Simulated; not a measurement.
**Computed properties of HgTe**

HgTe:
```
HgTe
1.0
    0.00000     3.28642     3.28642
    3.28642     0.00000     3.28642
    3.28642     3.28642     0.00000
Te Hg
1 1
Direct
  0.75000   0.75000   0.75000
  0.00000   0.00000   0.00000
```

Space group F-43m (No. 216), zinc blende; conventional cell a = 6.5728 Å, b = 6.5728 Å, c = 6.5728 Å, α = 90.00°, β = 90.00°, γ = 90.00°.

Method: the unnamed program at the r²SCAN level (PAW). The cell and atoms are relaxed at this level. Other levels are named where they apply.

Cell and energy:

```yaml
volume_per_atom: 35.50 Å³
density: 7.68 g/cm³
Formation energy from the elements (no fitted shifts): -196 meV/atom
```

Electronic structure:

```yaml
electronic_character: no gap, with almost no states at the Fermi level (zero-gap or semimetallic)
Density of states at the Fermi level: 0.01 states/eV per atom (mean over ±0.08 eV)
Gap with spin–orbit coupling: none (metallic)
```

Mechanics:

```yaml
Bulk modulus (Birch–Murnaghan fit): 40.1 GPa
Pressure derivative B′: 5.1
Elastic constants (relaxed ions, GPa): C11 = 50.4, C12 = 34.9, C44 = 20.4
mechanical_stability: stable (all eigenvalues of C positive)
hill_bulk_and_shear_moduli: 40.1 and 13.8 GPa
Young's modulus: 37.2 GPa
Poisson's ratio: 0.35
debye_temperature_from_the_elastic_constants: 137 K
```

Phonons:

```yaml
highest_zone_centre_frequency: 101 cm⁻¹
zone_centre_stability: no imaginary mode at Γ
```

Charges:

```yaml
bader_charges: Te -0.18, Hg +0.18 e
```

Measured values beside these (the calculation is for a static lattice, so differences also hold thermal and zero-point effects unless the basis says static lattice):

```tsv
quantity	measured	r²SCAN	basis and source
a (Å)	6.460	6.573	room temperature; as given in R. J. Cava, Huiwen Ji, M. K. Fuccillo et al., Journal of Materials Chemistry C (2013), arXiv:1302.1059
B₀ (GPa)	42.3	40.1	temperature not stated; as given in Cormac Toher, Corey Oses, Jose J. Plata et al., Physical Review Materials (2017), arXiv:1611.05714
K_Hill (GPa)	42.3	40.1	temperature not stated; as given in Cormac Toher, Corey Oses, Jose J. Plata et al., Physical Review Materials (2017), arXiv:1611.05714
G_Hill (GPa)	14.7	13.8	temperature not stated; as given in Cormac Toher, Corey Oses, Jose J. Plata et al., Physical Review Materials (2017), arXiv:1611.05714
C11 (GPa)	53.6	50.4	temperature not stated; as given in arXiv:1811.08464
C12 (GPa)	36.6	34.9	temperature not stated; as given in arXiv:1811.08464
C44 (GPa)	21.2	20.4	temperature not stated; as given in arXiv:1811.08464
ΔH_f (eV/atom)	-0.22	-0.20	room temperature; 298 K; sources disagree; as given in Yubo Zhang, Daniil A. Kitchaev, Julia Yang et al., npj Computational Materials (2018), doi:10.1038/s41524-018-0065-z
```

Symmetry was held in the r²SCAN relaxation. As this level gives no gap, shear constants depend on the k-mesh and smearing (Fermi–Dirac, 0.1 eV here). As this level gives no gap, phonon frequencies hold no LO–TO term and depend on the k-mesh and smearing (Fermi–Dirac, 0.1 eV here). The references are the lowest solids computed at this level, not always the standard phases. Scalar-relativistic: spin–orbit coupling is off unless named, which matters more the heavier the elements.

Potentials: the later of the program's two PAW sets.
